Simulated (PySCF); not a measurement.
# PN (phosphorus nitride): MP2/def2-TZVP

We compute a structure relaxation of PN (phosphorus nitride). The job is set up through a Python script.

The calculation is run with PySCF 2.14.0.

5 further runs of the same task are left out: 2 that didn't finish, 3 set aside as unsound or not needed.

**The experiment to reproduce.**

Huber and Herzberg, Constants of Diatomic Molecules quotes, for the gas: bond length 1.49087 Å.

How close the calculation comes is told below.

**1. Starting point**

PN: 2 atoms, total charge 0, spin state singlet. SMILES: `N#P`. All atoms were displaced at random from a relaxed shape. The run starts from this shape.

Bond lengths: N1–P2 1.539 Å.

**2. A structure relaxation at MP2/def2-TZVP**

job.py

```python
from pyscf import gto, scf, mp
from pyscf.geomopt.geometric_solver import kernel as optimise

mol = gto.M(
    atom=[
    ('N', (0.018462, 0.074539, -0.119456)),
    ('P', (0.042287, 0.138068, 1.417713)),
],
    verbose=3,
    max_memory=1860,
    basis='def2-tzvp',
    charge=0,
)

mf = scf.RHF(mol)
mf.kernel()
pt = mp.MP2(mf, frozen=6).run()
converged, mol_eq = optimise(pt, maxsteps=100, convergence_set='GAU_TIGHT')
print('converged:', converged)
print(mol_eq.tostring())

mf.reset(mol_eq)
mol = mol_eq
mf.kernel()
pt = mp.MP2(mf, frozen=6).run()
e_tot = pt.e_tot
print(f'total energy: {e_tot:.8f} hartree')
dip = mf.dip_moment()
pop, q = mf.mulliken_pop()
```

Launch:

```sh
$ OMP_NUM_THREADS=1 python job.py
```

Output:

```text
converged SCF energy = -395.165940449596
E(RMP2) = -395.521254296341  E_corr = -0.355313846744851
E(SCS-RMP2) = -395.513287388646  E_corr = -0.347346939050457

[... 18 lines left out ...]
> Convergence Criteria:
[... 14 lines left out ...]
WARN: Mole.unit (angstrom) is changed to Bohr
[... 10 lines left out ...]
Step    0 : Gradient = 1.534e-02/1.534e-02 (rms/max) Energy = -395.5212543064
[... 24 lines left out ...]
converged SCF energy = -395.169632803257
[... 26 lines left out ...]
Not rejecting step - energy change meets convergence criteria
[... 18 lines left out ...]
Converged! =D
[... 4 lines left out ...]
converged SCF energy = -395.169583075129
[... 3 lines left out ...]
Dipole moment(X, Y, Z, Debye):  0.05020,  0.13386,  3.23888
[... 71 lines left out ...]
charge of    1P =      0.36007
```

It took 13 s on 1 thread of Arm Neoverse V2, shared host; peak memory 0.5 GiB.

Steps, from the record of the run:

| step | energy from the first frame kept (eV) | largest force (eV/Å) |
| --- | --- | --- |
| 0 | 0.0000 | 0.7889 |
| 1 | -0.0063 | 0.2073 |
| 2 | -0.0067 | 0.0125 |
| 3 | -0.0067 | 0.0002 |
| 4 | -0.0067 | 0.0000 |

After the run. Bond lengths: N1–P2 1.522 Å.

**3. What came out**

At MP2/def2-TZVP, 6 core orbitals frozen:

| quantity | value |
| --- | --- |
| total energy at the end | -395.52150 Eh |
| dipole moment (Hartree–Fock density) | 3.24 D |
| HOMO energy (Hartree–Fock orbitals) | -11.86 eV |
| LUMO energy (Hartree–Fock orbitals) | 1.09 eV |
| HOMO–LUMO gap (Hartree–Fock orbitals) | 12.95 eV |
| correlation energy (6 core orbitals frozen) | -351.9 mEh |
| bond length | 1.522 Å |

In words: At the final geometry: Bond lengths: N1–P2 1.522 Å. The optimisation took 4 steps and changed the energy by -0.007 eV. Experiment gives 1.491 Å for the bond length (Huber and Herzberg, Constants of Diatomic Molecules), so the computed value is 0.031 Å (2.1 %) too high.
